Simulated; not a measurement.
**SiH₄+ (doublet): PBE, r2SCAN, PBE0, B3LYP, wB97M-V, B2PLYP, PBE-QIDH, RPA-PBE over vertical gaps between states and displaced geometries, cc-pVDZ**

Aim: run SiH₄+ (doublet) with these functionals over vertical gaps between states and displaced geometries, and hold them against the top wave-function level at the same points.

Program: an electronic-structure code, Gaussian basis. Level of theory: cc-pVDZ, all electrons in the functionals, frozen cores in the correlation of double hybrids and RPA. These are calculated values, not measurements.

Plan: PBE, r2SCAN, PBE0, B3LYP, wB97M-V, B2PLYP, PBE-QIDH, RPA-PBE, at charge 1, doublet; charge 1, quartet; displaced geometry v1; displaced geometry v2 (not every functional at every point).

20 further runs of the same task are left out: 6 for a known fault of the program, 3 that didn't finish, 11 set aside as unsound or not needed.

**1. The system**

The geometry is a PBE0/def2-TZVP stationary point (not a proven minimum).

5 atoms, charge 1, spin multiplicity 2.

Atoms are counted from 1 here; the program's logs count them from 0.

Bond lengths: Si1–H2 1.538 Å, Si1–H3 1.538 Å, Si1–H4 1.538 Å, Si1–H5 1.538 Å. Angles: H2–Si1–H3 90.0°, H2–Si1–H4 90.0°, H2–Si1–H5 180.0°, H3–Si1–H4 180.0°, H3–Si1–H5 90.0°, H4–Si1–H5 90.0°.

No dispersion term is added; wB97M-V holds VV10 nonlocal correlation. B3LYP takes the VWN-RPA correlation.

The geometry shown and the zero of energy belong to the point charge 1, doublet. The yardstick, UCCSDT(Q), and other wave-function levels (R restricted, U unrestricted, valence and pair active spaces) come from earlier runs.

**2. PBE, charge 1, doublet**

Contents of in.yaml:

```yaml
crystal:
  periodic: [false, false, false]
  atoms:
    - {symbol: Si, position_ang: [0.000000, 0.000000, 0.000000]}
    - {symbol: H, position_ang: [-0.011166, 1.090859, 1.083779]}
    - {symbol: H, position_ang: [-0.016843, -1.083830, 1.090736]}
    - {symbol: H, position_ang: [0.016843, 1.083830, -1.090736]}
    - {symbol: H, position_ang: [0.011166, -1.090859, -1.083779]}
basis:
  gaussian: {orbitals: cc-pVDZ}
total_charge: 1
magnetization: {spin_polarized: true, initial_magnetization: 1}
hamiltonian: {xc: {name: PBE}}
output: {orbitals: {seedname: orbitals}}
```

On the command line:

```sh
dft run in.yaml --threads 1 --pin off --events-out ev --progress --plain --max-ram 2393MiB
```

The log of the run:

```text
Functional definition: PBE
  name "PBE"
  cite "Perdew, Burke & Ernzerhof, Phys. Rev. Lett. 77, 3865 (1996) doi:10.1103/PhysRevLett.77.3865"
  parent pbe
  parameter kappa = 0.804
  parameter beta = 0.06672455060314922
  exchange = pbe_x(kappa = kappa, mu = beta*pi^2/3)
  correlation = pbe_c(beta = beta)
470 factors; their error is unknown
mean field evaluation 1: about -7924.7589 eV, gradient 8.0e0 eV
mean field evaluation 2: about -7925.2896 eV, gradient 3.5e0 eV
mean field evaluation 4: about -7925.3943 eV, gradient 9.0e-2 eV
mean field evaluation 8: about -7925.3882 eV, gradient 8.7e-5 eV
mean field -7925.38820147 eV, -291.2526443830 hartree, gradient 8.7e-5 eV, S^2 0.756173; 0 other end points of the search recorded, 0 dependent functions left out
reference -7925.38822863 eV, -291.2526453809 hartree; 9, 8 occupied and 29, 30 virtual orbitals, 470 factors
Total energy: -7925.38822863 eV, -291.2526453809 hartree
```

Wall time 0.66 s (1 thread of Arm Neoverse V1, shared host).

From the report: ⟨S²⟩ of the determinant 0.756 (pure doublet: 0.75).

**3. PBE, charge 1, quartet**

Edit in.yaml of step 2 so:

```diff
@@ -11,3 +11,3 @@
 total_charge: 1
-magnetization: {spin_polarized: true, initial_magnetization: 1}
+magnetization: {spin_polarized: true, initial_magnetization: 3}
 hamiltonian: {xc: {name: PBE}}
```

Launched as before.

The log of the run, cut to the lines that bear on the results:

```text
Functional definition: PBE
  name "PBE"
  cite "Perdew, Burke & Ernzerhof, Phys. Rev. Lett. 77, 3865 (1996) doi:10.1103/PhysRevLett.77.3865"
  parent pbe
[...]
470 factors; their error is unknown
[...]
mean field -7921.03964096 eV, -291.0928377318 hartree, gradient 2.1e-6 eV, S^2 3.755817; 8 other end points of the search recorded, 0 dependent functions left out
reference -7921.03967379 eV, -291.0928389381 hartree; 10, 7 occupied and 28, 31 virtual orbitals, 470 factors
Total energy: -7921.03967379 eV, -291.0928389381 hartree
```

It took 4.9 s on 1 thread of Arm Neoverse V1, shared host.

From the report: ⟨S²⟩ of the determinant 3.756 (pure quartet: 3.75).

From charge 1, doublet: +4.349 eV.

**4. PBE, displaced geometry v1**

Contents of in.yaml:

```yaml
crystal:
  periodic: [false, false, false]
  atoms:
    - {symbol: Si, position_ang: [0.003370, -0.000123, 0.005157]}
    - {symbol: H, position_ang: [-0.008629, 1.074594, 1.077783]}
    - {symbol: H, position_ang: [0.033658, -1.040785, 1.042127]}
    - {symbol: H, position_ang: [-0.035433, 1.064060, -1.109542]}
    - {symbol: H, position_ang: [-0.083495, -1.094449, -1.154075]}
basis:
  gaussian: {orbitals: cc-pVDZ}
total_charge: 1
magnetization: {spin_polarized: true, initial_magnetization: 1}
hamiltonian: {xc: {name: PBE}}
output: {orbitals: {seedname: orbitals}}
```

Launched as before.

The log of the run, cut to the lines that bear on the results:

```text
Functional definition: PBE
  name "PBE"
  cite "Perdew, Burke & Ernzerhof, Phys. Rev. Lett. 77, 3865 (1996) doi:10.1103/PhysRevLett.77.3865"
  parent pbe
[...]
470 factors; their error is unknown
[...]
mean field -7925.32870041 eV, -291.2504577595 hartree, gradient 1.6e-5 eV, S^2 0.756218; 0 other end points of the search recorded, 0 dependent functions left out
reference -7925.32872812 eV, -291.2504587775 hartree; 9, 8 occupied and 29, 30 virtual orbitals, 470 factors
Total energy: -7925.32872812 eV, -291.2504587775 hartree
```

It took 0.75 s on 1 thread of Arm Neoverse V1, shared host.

From the report: ⟨S²⟩ of the determinant 0.756 (pure doublet: 0.75).

From charge 1, doublet: +0.060 eV.

**5. PBE, displaced geometry v2**

Contents of in.yaml:

```yaml
crystal:
  periodic: [false, false, false]
  atoms:
    - {symbol: Si, position_ang: [0.011501, 0.006071, 0.001400]}
    - {symbol: H, position_ang: [-0.164539, 1.105304, 1.096773]}
    - {symbol: H, position_ang: [-0.093596, -1.101809, 1.095550]}
    - {symbol: H, position_ang: [0.023199, 1.010581, -1.067708]}
    - {symbol: H, position_ang: [-0.085537, -1.183241, -1.163634]}
basis:
  gaussian: {orbitals: cc-pVDZ}
total_charge: 1
magnetization: {spin_polarized: true, initial_magnetization: 1}
hamiltonian: {xc: {name: PBE}}
output: {orbitals: {seedname: orbitals}}
```

Launched as before.

The log of the run, cut to the lines that bear on the results:

```text
Functional definition: PBE
  name "PBE"
  cite "Perdew, Burke & Ernzerhof, Phys. Rev. Lett. 77, 3865 (1996) doi:10.1103/PhysRevLett.77.3865"
  parent pbe
[...]
470 factors; their error is unknown
[...]
mean field -7925.30404172 eV, -291.2495515693 hartree, gradient 3.4e-5 eV, S^2 0.756938; 0 other end points of the search recorded, 0 dependent functions left out
reference -7925.30406917 eV, -291.2495525780 hartree; 9, 8 occupied and 29, 30 virtual orbitals, 470 factors
Total energy: -7925.30406917 eV, -291.2495525780 hartree
```

It took 0.78 s on 1 thread of Arm Neoverse V1, shared host.

From the report: ⟨S²⟩ of the determinant 0.757 (pure doublet: 0.75).

From charge 1, doublet: +0.084 eV.

**6. r2SCAN, charge 1, doublet**

Contents of in.yaml:

```yaml
crystal:
  periodic: [false, false, false]
  atoms:
    - {symbol: Si, position_ang: [0.000000, 0.000000, 0.000000]}
    - {symbol: H, position_ang: [-0.011166, 1.090859, 1.083779]}
    - {symbol: H, position_ang: [-0.016843, -1.083830, 1.090736]}
    - {symbol: H, position_ang: [0.016843, 1.083830, -1.090736]}
    - {symbol: H, position_ang: [0.011166, -1.090859, -1.083779]}
basis:
  gaussian: {orbitals: cc-pVDZ}
total_charge: 1
magnetization: {spin_polarized: true, initial_magnetization: 1}
hamiltonian: {xc: {name: r2SCAN}}
```

The command is unchanged.

The log of the run, cut to the lines that bear on the results:

```text
Functional definition: r2SCAN
  name "r2SCAN"
  cite "Furness, Kaplan, Ning, Perdew & Sun, J. Phys. Chem. Lett. 11, 8208 (2020) doi:10.1021/acs.jpclett.0c02405"
  cite "Furness, Kaplan, Ning, Perdew & Sun, J. Phys. Chem. Lett. 11, 9248 (2020) doi:10.1021/acs.jpclett.0c03077"
  parent r2scan
[...]
470 factors; their error is unknown
[...]
mean field -7928.88523537 eV, -291.3811580083 hartree, gradient 1.6e-5 eV, S^2 0.764435; 0 other end points of the search recorded, 0 dependent functions left out
reference -7928.88524495 eV, -291.3811583604 hartree; 9, 8 occupied and 29, 30 virtual orbitals, 470 factors
Total energy: -7928.88524495 eV, -291.3811583604 hartree
```

Run time: 1.8 s. Hardware: 1 thread of Arm Neoverse V1, shared host.

From the report: ⟨S²⟩ of the determinant 0.764 (pure doublet: 0.75).

**7. r2SCAN, charge 1, quartet**

Edit in.yaml of step 6 so:

```diff
@@ -11,3 +11,3 @@
 total_charge: 1
-magnetization: {spin_polarized: true, initial_magnetization: 1}
+magnetization: {spin_polarized: true, initial_magnetization: 3}
 hamiltonian: {xc: {name: r2SCAN}}
```

Launched as before.

The log of the run, cut to the lines that bear on the results:

```text
Functional definition: r2SCAN
  name "r2SCAN"
  cite "Furness, Kaplan, Ning, Perdew & Sun, J. Phys. Chem. Lett. 11, 8208 (2020) doi:10.1021/acs.jpclett.0c02405"
  cite "Furness, Kaplan, Ning, Perdew & Sun, J. Phys. Chem. Lett. 11, 9248 (2020) doi:10.1021/acs.jpclett.0c03077"
  parent r2scan
[...]
470 factors; their error is unknown
[...]
mean field -7924.58783634 eV, -291.2232315069 hartree, gradient 2.4e-6 eV, S^2 3.753049; 3 other end points of the search recorded, 0 dependent functions left out
reference -7924.58784715 eV, -291.2232319044 hartree; 10, 7 occupied and 28, 31 virtual orbitals, 470 factors
Total energy: -7924.58784715 eV, -291.2232319044 hartree
```

Wall time 5.5 s (1 thread of Arm Neoverse V1, shared host).

From the report: ⟨S²⟩ of the determinant 3.753 (pure quartet: 3.75).

From charge 1, doublet: +4.297 eV.

**8. r2SCAN, displaced geometry v1**

Contents of in.yaml:

```yaml
crystal:
  periodic: [false, false, false]
  atoms:
    - {symbol: Si, position_ang: [0.003370, -0.000123, 0.005157]}
    - {symbol: H, position_ang: [-0.008629, 1.074594, 1.077783]}
    - {symbol: H, position_ang: [0.033658, -1.040785, 1.042127]}
    - {symbol: H, position_ang: [-0.035433, 1.064060, -1.109542]}
    - {symbol: H, position_ang: [-0.083495, -1.094449, -1.154075]}
basis:
  gaussian: {orbitals: cc-pVDZ}
total_charge: 1
magnetization: {spin_polarized: true, initial_magnetization: 1}
hamiltonian: {xc: {name: r2SCAN}}
```

The command is unchanged.

The log of the run, cut to the lines that bear on the results:

```text
Functional definition: r2SCAN
  name "r2SCAN"
  cite "Furness, Kaplan, Ning, Perdew & Sun, J. Phys. Chem. Lett. 11, 8208 (2020) doi:10.1021/acs.jpclett.0c02405"
  cite "Furness, Kaplan, Ning, Perdew & Sun, J. Phys. Chem. Lett. 11, 9248 (2020) doi:10.1021/acs.jpclett.0c03077"
  parent r2scan
[...]
470 factors; their error is unknown
[...]
mean field -7928.83150805 eV, -291.3791835659 hartree, gradient 3.9e-5 eV, S^2 0.764604; 0 other end points of the search recorded, 0 dependent functions left out
reference -7928.83151772 eV, -291.3791839212 hartree; 9, 8 occupied and 29, 30 virtual orbitals, 470 factors
Total energy: -7928.83151772 eV, -291.3791839212 hartree
```

It took 1.8 s on 1 thread of Arm Neoverse V1, shared host.

From the report: ⟨S²⟩ of the determinant 0.765 (pure doublet: 0.75).

From charge 1, doublet: +0.054 eV.

**9. r2SCAN, displaced geometry v2**

Contents of in.yaml:

```yaml
crystal:
  periodic: [false, false, false]
  atoms:
    - {symbol: Si, position_ang: [0.011501, 0.006071, 0.001400]}
    - {symbol: H, position_ang: [-0.164539, 1.105304, 1.096773]}
    - {symbol: H, position_ang: [-0.093596, -1.101809, 1.095550]}
    - {symbol: H, position_ang: [0.023199, 1.010581, -1.067708]}
    - {symbol: H, position_ang: [-0.085537, -1.183241, -1.163634]}
basis:
  gaussian: {orbitals: cc-pVDZ}
total_charge: 1
magnetization: {spin_polarized: true, initial_magnetization: 1}
hamiltonian: {xc: {name: r2SCAN}}
```

Launched as before.

The log of the run, cut to the lines that bear on the results:

```text
Functional definition: r2SCAN
  name "r2SCAN"
  cite "Furness, Kaplan, Ning, Perdew & Sun, J. Phys. Chem. Lett. 11, 8208 (2020) doi:10.1021/acs.jpclett.0c02405"
  cite "Furness, Kaplan, Ning, Perdew & Sun, J. Phys. Chem. Lett. 11, 9248 (2020) doi:10.1021/acs.jpclett.0c03077"
  parent r2scan
[...]
470 factors; their error is unknown
[...]
mean field -7928.77683506 eV, -291.3771743704 hartree, gradient 6.2e-5 eV, S^2 0.766491; 0 other end points of the search recorded, 0 dependent functions left out
reference -7928.77684473 eV, -291.3771747257 hartree; 9, 8 occupied and 29, 30 virtual orbitals, 470 factors
Total energy: -7928.77684473 eV, -291.3771747257 hartree
```

Wall time 1.8 s (1 thread of Arm Neoverse V1, shared host).

From the report: ⟨S²⟩ of the determinant 0.766 (pure doublet: 0.75).

From charge 1, doublet: +0.108 eV.

**10. PBE0, charge 1, doublet**

Contents of in.yaml:

```yaml
crystal:
  periodic: [false, false, false]
  atoms:
    - {symbol: Si, position_ang: [0.000000, 0.000000, 0.000000]}
    - {symbol: H, position_ang: [-0.011166, 1.090859, 1.083779]}
    - {symbol: H, position_ang: [-0.016843, -1.083830, 1.090736]}
    - {symbol: H, position_ang: [0.016843, 1.083830, -1.090736]}
    - {symbol: H, position_ang: [0.011166, -1.090859, -1.083779]}
basis:
  gaussian: {orbitals: cc-pVDZ}
total_charge: 1
magnetization: {spin_polarized: true, initial_magnetization: 1}
hamiltonian: {xc: {name: PBE0}}
output: {orbitals: {seedname: orbitals}}
```

Launched as before.

The log of the run, cut to the lines that bear on the results:

```text
Functional definition: PBE0
  name "PBE0"
  cite "Adamo & Barone, J. Chem. Phys. 110, 6158 (1999) doi:10.1063/1.478522"
  cite "Perdew, Burke & Ernzerhof, Phys. Rev. Lett. 77, 3865 (1996) doi:10.1103/PhysRevLett.77.3865"
  parent pbe
[...]
353 factors; integrals over basis functions are off by at most 1.2e-3 eV
[...]
mean field -7926.17883417 eV, -291.2816995989 hartree, gradient 6.2e-5 eV, S^2 0.762101; 0 other end points of the search recorded, 0 dependent functions left out
reference -7926.17885457 eV, -291.2817003486 hartree; 9, 8 occupied and 29, 30 virtual orbitals, 353 factors
Total energy: -7926.17885457 eV, -291.2817003486 hartree
```

It took 0.93 s on 1 thread of Arm Neoverse V1, shared host.

From the report: ⟨S²⟩ of the determinant 0.762 (pure doublet: 0.75).

**11. PBE0, charge 1, quartet**

Edit in.yaml of step 10 so:

```diff
@@ -11,3 +11,3 @@
 total_charge: 1
-magnetization: {spin_polarized: true, initial_magnetization: 1}
+magnetization: {spin_polarized: true, initial_magnetization: 3}
 hamiltonian: {xc: {name: PBE0}}
```

Same command.

The log of the run, cut to the lines that bear on the results:

```text
Functional definition: PBE0
  name "PBE0"
  cite "Adamo & Barone, J. Chem. Phys. 110, 6158 (1999) doi:10.1063/1.478522"
  cite "Perdew, Burke & Ernzerhof, Phys. Rev. Lett. 77, 3865 (1996) doi:10.1103/PhysRevLett.77.3865"
  parent pbe
[...]
353 factors; integrals over basis functions are off by at most 1.2e-3 eV
[...]
mean field -7921.79403975 eV, -291.1205613758 hartree, gradient 5.1e-6 eV, S^2 3.752182; 1 other end points of the search recorded, 0 dependent functions left out
reference -7921.79406462 eV, -291.1205622900 hartree; 10, 7 occupied and 28, 31 virtual orbitals, 353 factors
Total energy: -7921.79406462 eV, -291.1205622900 hartree
```

Wall time 1.5 s (1 thread of Arm Neoverse V1, shared host).

From the report: ⟨S²⟩ of the determinant 3.752 (pure quartet: 3.75).

From charge 1, doublet: +4.385 eV.

**12. PBE0, displaced geometry v1**

Contents of in.yaml:

```yaml
crystal:
  periodic: [false, false, false]
  atoms:
    - {symbol: Si, position_ang: [0.003370, -0.000123, 0.005157]}
    - {symbol: H, position_ang: [-0.008629, 1.074594, 1.077783]}
    - {symbol: H, position_ang: [0.033658, -1.040785, 1.042127]}
    - {symbol: H, position_ang: [-0.035433, 1.064060, -1.109542]}
    - {symbol: H, position_ang: [-0.083495, -1.094449, -1.154075]}
basis:
  gaussian: {orbitals: cc-pVDZ}
total_charge: 1
magnetization: {spin_polarized: true, initial_magnetization: 1}
hamiltonian: {xc: {name: PBE0}}
output: {orbitals: {seedname: orbitals}}
```

Same command.

The log of the run, cut to the lines that bear on the results:

```text
Functional definition: PBE0
  name "PBE0"
  cite "Adamo & Barone, J. Chem. Phys. 110, 6158 (1999) doi:10.1063/1.478522"
  cite "Perdew, Burke & Ernzerhof, Phys. Rev. Lett. 77, 3865 (1996) doi:10.1103/PhysRevLett.77.3865"
  parent pbe
[...]
354 factors; integrals over basis functions are off by at most 1.2e-3 eV
[...]
mean field -7926.12461020 eV, -291.2797069045 hartree, gradient 5.9e-5 eV, S^2 0.762223; 0 other end points of the search recorded, 0 dependent functions left out
reference -7926.12463101 eV, -291.2797076694 hartree; 9, 8 occupied and 29, 30 virtual orbitals, 354 factors
Total energy: -7926.12463101 eV, -291.2797076694 hartree
```

It took 0.99 s on 1 thread of Arm Neoverse V1, shared host.

From the report: ⟨S²⟩ of the determinant 0.762 (pure doublet: 0.75).

From charge 1, doublet: +0.054 eV.

**13. PBE0, displaced geometry v2**

Contents of in.yaml:

```yaml
crystal:
  periodic: [false, false, false]
  atoms:
    - {symbol: Si, position_ang: [0.011501, 0.006071, 0.001400]}
    - {symbol: H, position_ang: [-0.164539, 1.105304, 1.096773]}
    - {symbol: H, position_ang: [-0.093596, -1.101809, 1.095550]}
    - {symbol: H, position_ang: [0.023199, 1.010581, -1.067708]}
    - {symbol: H, position_ang: [-0.085537, -1.183241, -1.163634]}
basis:
  gaussian: {orbitals: cc-pVDZ}
total_charge: 1
magnetization: {spin_polarized: true, initial_magnetization: 1}
hamiltonian: {xc: {name: PBE0}}
output: {orbitals: {seedname: orbitals}}
```

The command is unchanged.

The log of the run, cut to the lines that bear on the results:

```text
Functional definition: PBE0
  name "PBE0"
  cite "Adamo & Barone, J. Chem. Phys. 110, 6158 (1999) doi:10.1063/1.478522"
  cite "Perdew, Burke & Ernzerhof, Phys. Rev. Lett. 77, 3865 (1996) doi:10.1103/PhysRevLett.77.3865"
  parent pbe
[...]
354 factors; integrals over basis functions are off by at most 1.2e-3 eV
[...]
mean field -7926.07346703 eV, -291.2778274277 hartree, gradient 3.7e-5 eV, S^2 0.763846; 0 other end points of the search recorded, 0 dependent functions left out
reference -7926.07348762 eV, -291.2778281844 hartree; 9, 8 occupied and 29, 30 virtual orbitals, 354 factors
Total energy: -7926.07348762 eV, -291.2778281844 hartree
```

Run time: 0.99 s. Hardware: 1 thread of Arm Neoverse V1, shared host.

From the report: ⟨S²⟩ of the determinant 0.764 (pure doublet: 0.75).

From charge 1, doublet: +0.105 eV.

**14. B3LYP, charge 1, doublet**

Contents of in.yaml:

```yaml
crystal:
  periodic: [false, false, false]
  atoms:
    - {symbol: Si, position_ang: [0.000000, 0.000000, 0.000000]}
    - {symbol: H, position_ang: [-0.011166, 1.090859, 1.083779]}
    - {symbol: H, position_ang: [-0.016843, -1.083830, 1.090736]}
    - {symbol: H, position_ang: [0.016843, 1.083830, -1.090736]}
    - {symbol: H, position_ang: [0.011166, -1.090859, -1.083779]}
basis:
  gaussian: {orbitals: cc-pVDZ}
total_charge: 1
magnetization: {spin_polarized: true, initial_magnetization: 1}
hamiltonian: {xc: {name: B3LYP}}
```

Launched as before.

The log of the run, cut to the lines that bear on the results:

```text
Functional definition: B3LYP
  name "B3LYP"
  cite "Stephens, Devlin, Chabalowski & Frisch, J. Phys. Chem. 98, 11623 (1994) doi:10.1021/j100096a001"
  cite "Becke, Phys. Rev. A 38, 3098 (1988) doi:10.1103/PhysRevA.38.3098"
  cite "Lee, Yang & Parr, Phys. Rev. B 37, 785 (1988) doi:10.1103/PhysRevB.37.785"
  cite "Vosko, Wilk & Nusair, Can. J. Phys. 58, 1200 (1980) doi:10.1139/p80-159"
[...]
353 factors; integrals over basis functions are off by at most 1.2e-3 eV
[...]
mean field -7930.37960438 eV, -291.4360750567 hartree, gradient 5.2e-5 eV, S^2 0.760879; 0 other end points of the search recorded, 0 dependent functions left out
reference -7930.37978668 eV, -291.4360817559 hartree; 9, 8 occupied and 29, 30 virtual orbitals, 353 factors
Total energy: -7930.37978668 eV, -291.4360817559 hartree
```

Run time: 0.93 s. Hardware: 1 thread of Arm Neoverse V1, shared host.

From the report: ⟨S²⟩ of the determinant 0.761 (pure doublet: 0.75).

**15. B3LYP, charge 1, quartet**

Edit in.yaml of step 14 so:

```diff
@@ -11,3 +11,3 @@
 total_charge: 1
-magnetization: {spin_polarized: true, initial_magnetization: 1}
+magnetization: {spin_polarized: true, initial_magnetization: 3}
 hamiltonian: {xc: {name: B3LYP}}
```

Launched as before.

The log of the run, cut to the lines that bear on the results:

```text
Functional definition: B3LYP
  name "B3LYP"
  cite "Stephens, Devlin, Chabalowski & Frisch, J. Phys. Chem. 98, 11623 (1994) doi:10.1021/j100096a001"
  cite "Becke, Phys. Rev. A 38, 3098 (1988) doi:10.1103/PhysRevA.38.3098"
  cite "Lee, Yang & Parr, Phys. Rev. B 37, 785 (1988) doi:10.1103/PhysRevB.37.785"
  cite "Vosko, Wilk & Nusair, Can. J. Phys. 58, 1200 (1980) doi:10.1139/p80-159"
[...]
353 factors; integrals over basis functions are off by at most 1.2e-3 eV
[...]
mean field -7925.78298866 eV, -291.2671525446 hartree, gradient 3.6e-6 eV, S^2 3.759991; 7 other end points of the search recorded, 0 dependent functions left out
reference -7925.78318465 eV, -291.2671597470 hartree; 10, 7 occupied and 28, 31 virtual orbitals, 353 factors
Total energy: -7925.78318465 eV, -291.2671597470 hartree
```

Run time: 4.6 s. Hardware: 1 thread of Arm Neoverse V1, shared host.

From the report: ⟨S²⟩ of the determinant 3.760 (pure quartet: 3.75).

From charge 1, doublet: +4.597 eV.

(Continued in part 2 of 3.)
